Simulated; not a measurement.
**SO2 (sulfur dioxide) at PBE/STO-3G**

Aim: the vertical ionisation energy of SO2 (sulfur dioxide) at PBE/STO-3G, from 2 runs. 

The calculation is run with an electronic-structure code.

57 further runs of the same task are left out: 19 that didn't finish, 38 set aside as unsound or not needed.

**What was measured.**

NIST CCCBDB quotes, for the gas: vertical ionisation energy 12.5 eV.

The runs below are set against these values where they give the same quantity.

## (1) The structure to begin with

SO2 has 3 atoms, charge 0, and is taken as a singlet. As SMILES, `O=S=O`. The shape is that of a PBE0-D4/def2-TZVP optimisation.

Bond lengths: O1–S2 1.431 Å, S2–O3 1.431 Å. Angles: O1–S2–O3 118.9°.

## (2) A single-point energy at PBE/STO-3G

The input, run.yaml:

```yaml
crystal:
  periodic: [false, false, false]
  atoms:
    - {symbol: O, position_ang: [-0.974420, 0.645900, -0.459510]}
    - {symbol: S, position_ang: [0.269520, 0.357380, 0.186790]}
    - {symbol: O, position_ang: [0.704900, -1.003280, 0.272720]}
basis:
  gaussian:
    orbitals: STO-3G
hamiltonian:
  xc: {name: PBE}
accuracy: high
```

Launch:

```sh
$ dft run run.yaml --threads 1 --pin off --max-ram 3480MiB --events-out events.jsonl --progress --plain --runs-dir runs
```

The program printed:

```text
Warning: RAYON_NUM_THREADS=1 ignored (pool sized by the plan → 1); use --threads N
Functional definition: PBE
  name "PBE"
  parameter kappa = 0.804
  parameter beta = 0.06672455060314922
  exchange = pbe_x(kappa = kappa, mu = beta*pi^2/3)
  correlation = pbe_c(beta = beta)
337 factors; integrals over basis functions are off by at most 2.4e-8 eV
mean field evaluation 1: about -14731.2121 eV, gradient 4.5e1 eV
mean field evaluation 2: about -14726.2188 eV, gradient 5.5e1 eV
mean field evaluation 4: about -14738.2630 eV, gradient 2.4e-1 eV
mean field evaluation 8: about -14738.2558 eV, gradient 9.2e-2 eV
mean field evaluation 16: about -14738.2558 eV, gradient 2.1e-8 eV
mean field -14738.25581613 eV, -541.6209112943 hartree, gradient 9.3e-9 eV, S^2 0.000000; 0 other end points of the search recorded, 0 dependent functions left out
reference -14738.25581704 eV, -541.6209113278 hartree; 16, 16 occupied and 3, 3 virtual orbitals, 337 factors
Total energy: -14738.25581704 eV, -541.6209113278 hartree
```

Wall time 0.83 s (1 thread of Arm Neoverse V1, shared host).

## (3) The doublet cation, same level

The input, in.yaml:

```yaml
crystal:
  periodic: [false, false, false]
  atoms:
    - {symbol: O, position_ang: [-0.974420, 0.645900, -0.459510]}
    - {symbol: S, position_ang: [0.269520, 0.357380, 0.186790]}
    - {symbol: O, position_ang: [0.704900, -1.003280, 0.272720]}
basis:
  gaussian: {orbitals: STO-3G}
hamiltonian: {xc: {name: PBE}}
magnetization: {spin_polarized: true, initial_magnetization: 1}
accuracy: high
total_charge: 1
```

Launch:

```sh
$ dft run in.yaml --threads 1 --pin off --max-ram 3480MiB --events-out events.jsonl --progress --plain --runs-dir runs
```

The program printed:

```text
Warning: RAYON_NUM_THREADS=1 ignored (pool sized by the plan → 1); use --threads N
Functional definition: PBE
  name "PBE"
  parameter kappa = 0.804
  parameter beta = 0.06672455060314922
  exchange = pbe_x(kappa = kappa, mu = beta*pi^2/3)
  correlation = pbe_c(beta = beta)
337 factors; integrals over basis functions are off by at most 2.4e-8 eV
mean field evaluation 1: about -14718.2782 eV, gradient 4.3e1 eV
mean field evaluation 2: about -14704.5589 eV, gradient 5.5e1 eV
mean field evaluation 4: about -14730.8095 eV, gradient 9.6e-1 eV
mean field evaluation 8: about -14730.8051 eV, gradient 5.8e-2 eV
mean field evaluation 16: about -14730.8051 eV, gradient 2.8e-7 eV
mean field evaluation 32: about -14729.5068 eV, gradient 3.6e0 eV
mean field -14730.80510005 eV, -541.3471025286 hartree, gradient 7.2e-9 eV, S^2 0.752453; 3 other end points of the search recorded, 0 dependent functions left out
reference -14730.80510093 eV, -541.3471025610 hartree; 16, 15 occupied and 3, 4 virtual orbitals, 337 factors
Total energy: -14730.80510093 eV, -541.3471025610 hartree
```

Wall time 2.3 s (1 thread of Arm Neoverse V1, shared host); peak memory 0.11 GiB.

## (4) What came out

Level: PBE/STO-3G.

| quantity | value |
| --- | --- |
| singlet SO2: total energy | -541.62091 Eh |
| doublet cation: total energy | -541.34710 Eh |
| doublet cation: ⟨S²⟩ | 0.752 |
| vertical ionisation energy (to the doublet cation) | 7.451 eV |

**Reading.** The vertical ionisation energy comes to 7.45 eV (172 kcal/mol). The measured vertical value is 12.50 eV (NIST CCCBDB): this level is 5.05 eV (40 %) too low. In a minimal basis such a difference can be off by several eV, whatever the method.
